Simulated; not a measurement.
K₂S (anti-fluorite, Fm-3m), DFT-r²SCAN with PAW potentials, all energies at zero smearing, with the estimated change up to a 700 eV cutoff added, with one set of potentials and settings (totals compare only within such a set). Cell of 3 atoms (2 K, 1 S): -3994.567 eV.

```csv
element,reference phase,E (eV/atom)
K,"Im-3m, 1 atoms in the cell",-1542.4813
S,"P2/c, 32 atoms in the cell",-905.8156
```

Formation energy per atom, worked out: (-3994.567 − 2×(-1542.4813) − 1×(-905.8156))/3 = -1.263 eV/atom (-122 kJ per mol of atoms), at 0 K, without zero-point energy or fitted corrections.

Measured, for comparison: ΔH_f (eV/atom) -1.31 [room temperature; 298 K; as given in Yubo Zhang, Daniil A. Kitchaev, Julia Yang et al., npj Computational Materials (2018), doi:10.1038/s41524-018-0065-z] against -1.26. The calculation is for a static lattice.

The cell was relaxed with r²SCAN under the symmetry of its start; of distortions, only those at the zone centre were tested. The references are the lowest solids computed at this level, not always the standard phases.

Potentials: the later of the program's two PAW sets.
